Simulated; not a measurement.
# AlH4 (doublet): from Hartree-Fock to the top rungs at distance Al1–H4 along a hydrogen transfer = 1.893 Å, cc-pVDZ, part 2 of 2

Gaussian basis; cc-pVDZ, core rule «outside noble gas», up to 5 orbitals frozen. Earlier steps stand in the parts before.

## (9) CCSDTQ on ROHF

in.yaml

```yaml
crystal:
  periodic: [false, false, false]
  atoms:
    - {symbol: Al, position_ang: [-0.095718, 0.000000, 0.000000]}
    - {symbol: H, position_ang: [-0.888642, 1.373384, 0.000000]}
    - {symbol: H, position_ang: [-0.888642, -1.373384, 0.000000]}
    - {symbol: H, position_ang: [1.797282, 0.000000, 0.000000]}
    - {symbol: H, position_ang: [2.542282, 0.000000, 0.000000]}
basis:
  gaussian: {orbitals: cc-pVDZ}
magnetization: {spin_polarized: false, initial_magnetization: 1}
correlation: {method: ccsdtq, electrons: outside_noble_gas}
```

The run is started by

```console
$ dft run in.yaml --threads 2 --pin off --events-out ev --progress --plain --max-ram 16896MiB --backend cuda --devices 0, --max-vram 18GiB
```

Output:

```text
Functional definition: HF
  name "HF"
  cite "Fock, Z. Phys. 61, 126 (1930) doi:10.1007/BF01340294"
  parent pbe
  exchange = exact_x
  correlation = 0
667 factors; integrals over basis functions are off by at most 2.3e-7 eV
mean field evaluation 1: about -6642.0456 eV, gradient 7.9e0 eV
mean field evaluation 2: about -6642.0467 eV, gradient 7.9e0 eV
mean field evaluation 4: about -6642.6296 eV, gradient 3.3e-1 eV
mean field evaluation 8: about -6642.6312 eV, gradient 2.4e-4 eV
mean field evaluation 16: about -6641.1686 eV, gradient 7.1e0 eV
mean field evaluation 32: about -6642.5517 eV, gradient 1.8e0 eV
mean field evaluation 64: about -6642.6288 eV, gradient 4.4e-1 eV
mean field -6642.63120587 eV, -244.1121942788 hartree, gradient 1.2e-6 eV, S^2 0.750000; 6 other end points of the search recorded, 0 dependent functions left out
mean field evaluation 96: about -6642.2462 eV, gradient 1.4e0 eV
determinant -6642.63120587 eV, -244.1121942788 hartree, with singles and doubles -6645.87872148 eV, -244.2315382760 hartree
determinant -6641.67974194 eV, -244.0772286239 hartree, with singles and doubles -6645.07846146 eV, -244.2021292627 hartree
5 core orbitals not correlated: weight in the atoms' cores, before any rotation towards them, 1.000 or more for the frozen orbitals, at most 0.000 for the correlated occupied ones
reference -6642.63120587 eV, -244.1121942788 hartree; 4, 3 occupied and 29, 30 virtual orbitals, 667 factors
second order -2.43336167 eV of doubles, -0.04252015 eV of singles
cycle   1  -3.02383799 eV  change   -5.5e-1 eV  update   5.9e-2
cycle   2  -3.28755767 eV  change   -2.6e-1 eV  update   2.6e-2
cycle   3  -3.30251968 eV  change   -1.5e-2 eV  update   9.1e-3
cycle   4  -3.30842008 eV  change   -5.9e-3 eV  update   3.8e-3
cycle   5  -3.30769069 eV  change    7.3e-4 eV  update   1.5e-3
cycle   6  -3.30743229 eV  change    2.6e-4 eV  update   6.5e-4
cycle   7  -3.30780646 eV  change   -3.7e-4 eV  update   2.8e-4
cycle   8  -3.30791379 eV  change   -1.1e-4 eV  update   1.0e-4
cycle   9  -3.30786755 eV  change    4.6e-5 eV  update   4.0e-5
cycle  10  -3.30785908 eV  change    8.5e-6 eV  update   1.7e-5
cycle  11  -3.30785839 eV  change    6.9e-7 eV  update   7.6e-6
cycle  12  -3.30785966 eV  change   -1.3e-6 eV  update   3.2e-6
cycle  13  -3.30786030 eV  change   -6.4e-7 eV  update   1.4e-6
cycle  14  -3.30785944 eV  change    8.6e-7 eV  update   7.2e-7
cycle  15  -3.30785913 eV  change    3.1e-7 eV  update   4.5e-7
Total energy: -6645.93906500 eV, -244.2337558596 hartree
```

Run time: 19 s. Hardware: 1 × H100 (card shared with other runs) with 2 threads of AMD EPYC 7R13, shared host; peak host memory 0.86 GiB.

From the report: correlation -3.3079 eV; T1 0.019; largest double amplitude 0.04.

## (10) CCSDTQ on UHF

in.yaml, as its differences from that of step 9:

```diff
@@ -10,3 +10,3 @@
   gaussian: {orbitals: cc-pVDZ}
-magnetization: {spin_polarized: false, initial_magnetization: 1}
+magnetization: {spin_polarized: true, initial_magnetization: 1}
 correlation: {method: ccsdtq, electrons: outside_noble_gas}
```

The command is unchanged.

Output:

```text
Functional definition: HF
  name "HF"
  cite "Fock, Z. Phys. 61, 126 (1930) doi:10.1007/BF01340294"
  parent pbe
  exchange = exact_x
  correlation = 0
667 factors; integrals over basis functions are off by at most 2.3e-7 eV
mean field evaluation 1: about -6642.0541 eV, gradient 6.9e0 eV
mean field evaluation 2: about -6642.0553 eV, gradient 6.9e0 eV
mean field evaluation 4: about -6642.7090 eV, gradient 6.1e-1 eV
mean field evaluation 8: about -6642.7183 eV, gradient 2.5e-2 eV
mean field evaluation 16: about -6642.7151 eV, gradient 2.6e-1 eV
mean field evaluation 32: about -6642.6118 eV, gradient 1.5e0 eV
mean field evaluation 64: about -6641.7890 eV, gradient 5.3e-2 eV
mean field -6642.71829787 eV, -244.1153948504 hartree, gradient 1.4e-6 eV, S^2 0.762139; 6 other end points of the search recorded, 0 dependent functions left out
determinant -6642.71829787 eV, -244.1153948504 hartree, with singles and doubles -6645.87961407 eV, -244.2315710782 hartree
determinant -6641.78907151 eV, -244.0812464117 hartree, with singles and doubles -6645.08037689 eV, -244.2021996536 hartree
5 core orbitals not correlated: weight in the atoms' cores, before any rotation towards them, 1.000 or more for the frozen orbitals, at most 0.000 for the correlated occupied ones
reference -6642.71829787 eV, -244.1153948504 hartree; 4, 3 occupied and 29, 30 virtual orbitals, 667 factors
second order -2.39111325 eV of doubles, -0.00000000 eV of singles
cycle   1  -2.93113758 eV  change   -5.4e-1 eV  update   5.9e-2
cycle   2  -3.19815881 eV  change   -2.7e-1 eV  update   2.6e-2
cycle   3  -3.21541474 eV  change   -1.7e-2 eV  update   9.3e-3
cycle   4  -3.22135746 eV  change   -5.9e-3 eV  update   3.8e-3
cycle   5  -3.22092048 eV  change    4.4e-4 eV  update   1.5e-3
cycle   6  -3.22070355 eV  change    2.2e-4 eV  update   6.4e-4
cycle   7  -3.22102516 eV  change   -3.2e-4 eV  update   2.8e-4
cycle   8  -3.22111826 eV  change   -9.3e-5 eV  update   1.1e-4
cycle   9  -3.22106272 eV  change    5.6e-5 eV  update   4.1e-5
cycle  10  -3.22105510 eV  change    7.6e-6 eV  update   1.7e-5
cycle  11  -3.22105456 eV  change    5.3e-7 eV  update   8.0e-6
cycle  12  -3.22105661 eV  change   -2.0e-6 eV  update   3.4e-6
cycle  13  -3.22105738 eV  change   -7.7e-7 eV  update   1.6e-6
cycle  14  -3.22105647 eV  change    9.2e-7 eV  update   7.3e-7
cycle  15  -3.22105614 eV  change    3.3e-7 eV  update   4.3e-7
Total energy: -6645.93935401 eV, -244.2337664802 hartree
```

It took 12 s on 1 × H100 (card shared with other runs) with 2 threads of AMD EPYC 7R13, shared host; peak host memory 0.86 GiB.

From the report: ⟨S²⟩ of the determinant 0.762 (pure doublet: 0.75); correlation -3.2211 eV; T1 0.014; largest double amplitude 0.04.

## (11) CASSCF and MRCISD+Q, 3 electrons in 3 orbitals

in.yaml, as its differences from that of step 10:

```diff
@@ -10,3 +10,3 @@
   gaussian: {orbitals: cc-pVDZ}
-magnetization: {spin_polarized: true, initial_magnetization: 1}
-correlation: {method: ccsdtq, electrons: outside_noble_gas}
+magnetization: {spin_polarized: false, initial_magnetization: 1}
+correlation: {method: fic_mrcisd_q, electrons: outside_noble_gas, active_space: {window: {electrons: 3, orbitals: 3}}}
```

The run is started by

```console
$ dft run in.yaml --threads 1 --pin off --events-out ev --progress --plain --max-ram 2816MiB --backend cpu
```

Output:

```text
Functional definition: HF
  name "HF"
  cite "Fock, Z. Phys. 61, 126 (1930) doi:10.1007/BF01340294"
  parent pbe
  exchange = exact_x
  correlation = 0
350 factors; integrals over basis functions are off by at most 1.2e-3 eV
mean field evaluation 1: about -6642.0458 eV, gradient 7.9e0 eV
mean field evaluation 2: about -6642.0467 eV, gradient 7.9e0 eV
mean field evaluation 4: about -6642.6295 eV, gradient 3.3e-1 eV
mean field evaluation 8: about -6642.6312 eV, gradient 2.1e-4 eV
mean field evaluation 16: about -6641.6797 eV, gradient 1.3e-5 eV
mean field evaluation 32: about -6641.6797 eV, gradient 1.7e-6 eV
mean field -6642.63116447 eV, -244.1121927573 hartree, gradient 1.2e-6 eV, S^2 0.750000; 6 other end points of the search recorded, 0 dependent functions left out
reference -6642.63116447 eV, -244.1121927573 hartree; 9, 8 occupied and 29, 30 virtual orbitals, 350 factors
state -6643.12024917 eV, -244.1301662882 hartree
contracted CI cycle   1: correlation 0.00000000 eV, 0.0000000000 hartree, residual 1.23e1 eV
contracted CI cycle   2: correlation -2.57582189 eV, -0.0946597085 hartree, residual 2.09e0 eV
contracted CI cycle   3: correlation -2.65475119 eV, -0.0975603066 hartree, residual 5.80e-1 eV
contracted CI cycle   4: correlation -2.66213120 eV, -0.0978315172 hartree, residual 2.09e-1 eV
contracted CI cycle   5: correlation -2.66303365 eV, -0.0978646816 hartree, residual 8.28e-2 eV
contracted CI cycle   6: correlation -2.66315892 eV, -0.0978692852 hartree, residual 3.16e-2 eV
contracted CI cycle   7: correlation -2.66317845 eV, -0.0978700030 hartree, residual 1.19e-2 eV
contracted CI cycle   8: correlation -2.66318094 eV, -0.0978700943 hartree, residual 4.37e-3 eV
contracted CI cycle   9: correlation -2.66318128 eV, -0.0978701068 hartree, residual 1.41e-3 eV
contracted CI cycle  10: correlation -2.66318131 eV, -0.0978701081 hartree, residual 4.50e-4 eV
state -6643.12024917 eV, -244.1301662882 hartree; corrected -6645.95227535 eV, -244.2342413308 hartree
Total energy: -6645.95227535 eV, -244.2342413308 hartree
```

Run time: 0.63 s. Hardware: 1 thread of AMD EPYC 7R13, shared host.

From the report: 9 determinants; active occupations 1.98, 1.00, 0.02.

## (12) CASSCF and NEVPT2, 3 electrons in 3 orbitals

in.yaml, as its differences from that of step 11:

```diff
@@ -11,2 +11,2 @@
 magnetization: {spin_polarized: false, initial_magnetization: 1}
-correlation: {method: fic_mrcisd_q, electrons: outside_noble_gas, active_space: {window: {electrons: 3, orbitals: 3}}}
+correlation: {method: sc_nevpt2, electrons: outside_noble_gas, active_space: {window: {electrons: 3, orbitals: 3}}}
```

The command is unchanged.

Output:

```text
Functional definition: HF
  name "HF"
  cite "Fock, Z. Phys. 61, 126 (1930) doi:10.1007/BF01340294"
  parent pbe
  exchange = exact_x
  correlation = 0
350 factors; integrals over basis functions are off by at most 1.2e-3 eV
mean field evaluation 1: about -6642.0458 eV, gradient 7.9e0 eV
mean field evaluation 2: about -6642.0467 eV, gradient 7.9e0 eV
mean field evaluation 4: about -6642.6295 eV, gradient 3.3e-1 eV
mean field evaluation 8: about -6642.6312 eV, gradient 2.1e-4 eV
mean field evaluation 16: about -6641.6797 eV, gradient 1.3e-5 eV
mean field evaluation 32: about -6641.6797 eV, gradient 1.7e-6 eV
mean field -6642.63116447 eV, -244.1121927573 hartree, gradient 1.2e-6 eV, S^2 0.750000; 6 other end points of the search recorded, 0 dependent functions left out
reference -6642.63116447 eV, -244.1121927573 hartree; 9, 8 occupied and 29, 30 virtual orbitals, 350 factors
state -6643.12024917 eV, -244.1301662882 hartree
state -6643.12024917 eV, -244.1301662882 hartree; corrected -6645.13613163 eV, -244.2042486022 hartree
Total energy: -6645.13613163 eV, -244.2042486022 hartree
```

Wall time 0.52 s (1 thread of AMD EPYC 7R13, shared host).

From the report: 9 determinants; active occupations 1.98, 1.00, 0.02.

## (13) CASSCF and MRCISD+Q, 7 electrons in 8 orbitals

in.yaml, as its differences from that of step 12:

```diff
@@ -11,2 +11,2 @@
 magnetization: {spin_polarized: false, initial_magnetization: 1}
-correlation: {method: sc_nevpt2, electrons: outside_noble_gas, active_space: {window: {electrons: 3, orbitals: 3}}}
+correlation: {method: fic_mrcisd_q, electrons: outside_noble_gas, active_space: {window: {electrons: 7, orbitals: 8}, shells: [{species: Al, l: s, shell: 3}, {species: Al, l: p, shell: 3}, {species: H, l: s, shell: 1}]}}
```

Launched as before.

Output:

```text
Functional definition: HF
  name "HF"
  cite "Fock, Z. Phys. 61, 126 (1930) doi:10.1007/BF01340294"
  parent pbe
  exchange = exact_x
  correlation = 0
667 factors; integrals over basis functions are off by at most 2.3e-7 eV
mean field evaluation 1: about -6642.0456 eV, gradient 7.9e0 eV
mean field evaluation 2: about -6642.0467 eV, gradient 7.9e0 eV
mean field evaluation 4: about -6642.6294 eV, gradient 3.3e-1 eV
mean field evaluation 8: about -6642.6312 eV, gradient 2.4e-4 eV
mean field evaluation 16: about -6641.6797 eV, gradient 1.8e-5 eV
mean field evaluation 32: about -6641.6797 eV, gradient 2.4e-6 eV
mean field -6642.63120587 eV, -244.1121942788 hartree, gradient 1.2e-6 eV, S^2 0.750000; 6 other end points of the search recorded, 0 dependent functions left out
reference -6642.63120587 eV, -244.1121942788 hartree; 9, 8 occupied and 29, 30 virtual orbitals, 667 factors
state -6643.99574976 eV, -244.1623403416 hartree
contracted CI cycle   1: correlation 0.00000000 eV, 0.0000000000 hartree, residual 1.06e1 eV
contracted CI cycle   2: correlation -1.77638649 eV, -0.0652809993 hartree, residual 2.19e0 eV
contracted CI cycle   3: correlation -1.85837068 eV, -0.0682938630 hartree, residual 5.56e-1 eV
contracted CI cycle   4: correlation -1.86333003 eV, -0.0684761155 hartree, residual 1.26e-1 eV
contracted CI cycle   5: correlation -1.86359657 eV, -0.0684859109 hartree, residual 3.35e-2 eV
contracted CI cycle   6: correlation -1.86361629 eV, -0.0684866354 hartree, residual 9.35e-3 eV
contracted CI cycle   7: correlation -1.86361780 eV, -0.0684866911 hartree, residual 2.73e-3 eV
contracted CI cycle   8: correlation -1.86361793 eV, -0.0684866959 hartree, residual 8.26e-4 eV
state -6643.99574976 eV, -244.1623403416 hartree; corrected -6645.93330737 eV, -244.2335442706 hartree
Total energy: -6645.93330737 eV, -244.2335442706 hartree
Checks for a lower state left out: starts, orbital_swaps
```

It took 2.8 s on 1 thread of AMD EPYC 7R13, shared host; peak memory 0.26 GiB.

From the report: 990 determinants; active occupations 1.98, 1.97, 1.97, 1.00, 0.03, 0.02, 0.02, 0.01.

## (14) CASSCF and NEVPT2, 7 electrons in 8 orbitals

in.yaml, as its differences from that of step 13:

```diff
@@ -11,2 +11,2 @@
 magnetization: {spin_polarized: false, initial_magnetization: 1}
-correlation: {method: fic_mrcisd_q, electrons: outside_noble_gas, active_space: {window: {electrons: 7, orbitals: 8}, shells: [{species: Al, l: s, shell: 3}, {species: Al, l: p, shell: 3}, {species: H, l: s, shell: 1}]}}
+correlation: {method: sc_nevpt2, electrons: outside_noble_gas, active_space: {window: {electrons: 7, orbitals: 8}, shells: [{species: Al, l: s, shell: 3}, {species: Al, l: p, shell: 3}, {species: H, l: s, shell: 1}]}}
```

Launched as before.

Output:

```text
Functional definition: HF
  name "HF"
  cite "Fock, Z. Phys. 61, 126 (1930) doi:10.1007/BF01340294"
  parent pbe
  exchange = exact_x
  correlation = 0
667 factors; integrals over basis functions are off by at most 2.3e-7 eV
mean field evaluation 1: about -6642.0456 eV, gradient 7.9e0 eV
mean field evaluation 2: about -6642.0467 eV, gradient 7.9e0 eV
mean field evaluation 4: about -6642.6294 eV, gradient 3.3e-1 eV
mean field evaluation 8: about -6642.6312 eV, gradient 2.4e-4 eV
mean field evaluation 16: about -6641.6797 eV, gradient 1.8e-5 eV
mean field evaluation 32: about -6641.6797 eV, gradient 2.4e-6 eV
mean field -6642.63120587 eV, -244.1121942788 hartree, gradient 1.2e-6 eV, S^2 0.750000; 6 other end points of the search recorded, 0 dependent functions left out
reference -6642.63120587 eV, -244.1121942788 hartree; 9, 8 occupied and 29, 30 virtual orbitals, 667 factors
state -6643.99574976 eV, -244.1623403416 hartree
state -6643.99574976 eV, -244.1623403416 hartree; corrected -6645.29165783 eV, -244.2099640848 hartree
Total energy: -6645.29165783 eV, -244.2099640848 hartree
Checks for a lower state left out: starts, orbital_swaps
```

It took 1.9 s on 1 thread of AMD EPYC 7R13, shared host.

From the report: 990 determinants; active occupations 1.98, 1.97, 1.97, 1.00, 0.03, 0.02, 0.02, 0.01.

## (15) Full CI

in.yaml, as its differences from that of step 14:

```diff
@@ -11,2 +11,2 @@
 magnetization: {spin_polarized: false, initial_magnetization: 1}
-correlation: {method: sc_nevpt2, electrons: outside_noble_gas, active_space: {window: {electrons: 7, orbitals: 8}, shells: [{species: Al, l: s, shell: 3}, {species: Al, l: p, shell: 3}, {species: H, l: s, shell: 1}]}}
+correlation: {method: fci, electrons: outside_noble_gas}
```

The run is started by

```console
$ dft run in.yaml --threads 2 --pin off --events-out ev --progress --plain --max-ram 16896MiB --backend cuda --devices 0, --max-vram 18GiB
```

Output:

```text
Functional definition: HF
  name "HF"
  cite "Fock, Z. Phys. 61, 126 (1930) doi:10.1007/BF01340294"
  parent pbe
  exchange = exact_x
  correlation = 0
667 factors; integrals over basis functions are off by at most 2.3e-7 eV
mean field evaluation 1: about -6642.0456 eV, gradient 7.9e0 eV
mean field evaluation 2: about -6642.0467 eV, gradient 7.9e0 eV
mean field evaluation 4: about -6642.6296 eV, gradient 3.3e-1 eV
mean field evaluation 8: about -6642.6312 eV, gradient 2.4e-4 eV
mean field evaluation 16: about -6641.6797 eV, gradient 1.8e-5 eV
mean field evaluation 32: about -6641.6797 eV, gradient 2.4e-6 eV
mean field -6642.63120587 eV, -244.1121942788 hartree, gradient 1.2e-6 eV, S^2 0.750000; 6 other end points of the search recorded, 0 dependent functions left out
mean field evaluation 64: about -6641.8668 eV, gradient 6.2e-1 eV
determinant -6642.63120587 eV, -244.1121942788 hartree, with singles and doubles -6645.87872281 eV, -244.2315383249 hartree
determinant -6641.67974194 eV, -244.0772286239 hartree, with singles and doubles -6645.07842773 eV, -244.2021280232 hartree
5 core orbitals not correlated: weight in the atoms' cores, before any rotation towards them, 1.000 or more for the frozen orbitals, at most 0.000 for the correlated occupied ones
reference -6642.63120587 eV, -244.1121942788 hartree; 4, 3 occupied and 29, 30 virtual orbitals, 667 factors
state -6645.93906946 eV, -244.2337560234 hartree
Total energy: -6645.93906946 eV, -244.2337560234 hartree
```

It took 23 s on 1 × H100 (card shared with other runs) with 2 threads of AMD EPYC 7R13, shared host; peak host memory 0.93 GiB.

From the report: 55,991,320 determinants, symmetry A1.

## (16) How many determinants matter

Natural occupations of the FCI state about the gap (report; correlated orbitals 1 to 10): 1.963, 1.953, 1.947, 0.986, 0.027, 0.021, 0.019, 0.019, 0.009, 0.008. The count of effectively unpaired electrons, Σ n²(2 − n)², is 1.03; a single determinant of this spin has 1.

## (17) All levels against the top one

The yardstick is full CI for this spin, exact in this basis with these frozen cores. Rows without a time come out of other runs: HF, MP2 and CCSD of CCSD(T), CCSDT of CCSDT(Q), CASSCF and MRCISD of the multireference runs. The times of RCCSD(T), UCCSD(T) include forces.

Differences are taken before rounding.

| method | energy from the lowest RHF (kcal/mol) | from FCI (kcal/mol) | time |
| --- | --- | --- | --- |
| RHF | 0.00 | +76.28 |  |
| UHF | -2.01 | +74.27 |  |
| RMP2 | -57.09 | +19.19 |  |
| UMP2 | -57.15 | +19.13 |  |
| CISD | -71.79 | +4.49 | 0.67 s |
| RCCSD | -74.89 | +1.39 |  |
| UCCSD | -74.91 | +1.37 |  |
| RCCSD(T) | -75.90 | +0.38 | 2.2 s |
| UCCSD(T) | -75.89 | +0.39 | 1.3 s |
| BCCD(T) | -75.90 | +0.39 | 0.98 s |
| RCCSDT | -76.26 | +0.03 |  |
| UCCSDT | -76.26 | +0.02 |  |
| RCCSDT(Q) | -76.28 | +0.01 | 4.8 s |
| UCCSDT(Q) | -76.28 | 0.00 | 4.2 s |
| RCCSDTQ | -76.28 | 0.00 | 19 s (GPU) |
| UCCSDTQ | -76.29 | -0.01 | 12 s (GPU) |
| CASSCF pair | -11.28 | +65.00 |  |
| NEVPT2 pair | -57.77 | +18.52 | 0.52 s |
| MRCISD pair | -72.69 | +3.59 |  |
| MRCISD+Q pair | -76.59 | -0.30 | 0.63 s |
| CASSCF valence | -31.47 | +44.81 |  |
| NEVPT2 valence | -61.35 | +14.93 | 1.9 s |
| MRCISD valence | -74.44 | +1.84 |  |
| MRCISD+Q valence | -76.15 | +0.13 | 2.8 s |
| FCI | -76.28 | 0 | 23 s (GPU) |

Some runs used a GPU and others CPU threads alone; cost is compared among the CPU runs only.

Among the levels timed on like hardware, those that no quicker one beats, quickest first: NEVPT2 pair (0.52 s, +18.52 kcal/mol); MRCISD+Q pair (0.63 s, -0.30 kcal/mol); MRCISD+Q valence (2.8 s, +0.13 kcal/mol); UCCSDT(Q) (4.2 s, 0.00 kcal/mol).

## (18) Outcome

This closing draws on all 2 parts.

```
                         quantity                                                                                                                 value
         FCI below the RHF energy                                                                                                            -3.3079 eV
                    RMP2 from FCI                                                                                                       +19.19 kcal/mol
                    UMP2 from FCI                                                                                                       +19.13 kcal/mol
                   RCCSD from FCI                                                                                                        +1.39 kcal/mol
                RCCSD(T) from FCI                                                                                                        +0.38 kcal/mol
                UCCSD(T) from FCI                                                                                                        +0.39 kcal/mol
               RCCSDT(Q) from FCI                                                                                                        +0.01 kcal/mol
               UCCSDT(Q) from FCI                                                                                                         0.00 kcal/mol
             NEVPT2 pair from FCI                                                                                                       +18.52 kcal/mol
           MRCISD+Q pair from FCI                                                                                                        -0.30 kcal/mol
          NEVPT2 valence from FCI                                                                                                       +14.93 kcal/mol
levels within 1 kcal/mol (43 meV)  RCCSD(T), UCCSD(T), BCCD(T), RCCSDT, UCCSDT, RCCSDT(Q), UCCSDT(Q), RCCSDTQ, UCCSDTQ, MRCISD+Q pair, MRCISD+Q valence
                    T1 diagnostic                                                                                                                 0.019
   effectively unpaired electrons                                                                                                                  1.03
```

**Reading.** RCCSD(T) misses by +0.38 kcal/mol, 0.5 % of the correlation energy. MRCISD+Q pair falls below full CI: the +Q correction isn't variational, and the cores differ from full CI's. One determinant dominates. Of the multireference levels listed MRCISD+Q valence comes nearest in total energy (+0.13 kcal/mol), which doesn't show that its space is the better one. These misses are within one basis, not against nature; the frozen cores of restricted and unrestricted runs differ, which can shift their rows.

UCCSDT(Q) reaches 0.00 kcal/mol from the reference in 4.2 s; the quickest level in the cost chart, NEVPT2 pair, takes 0.52 s and misses by 18.52 kcal/mol.
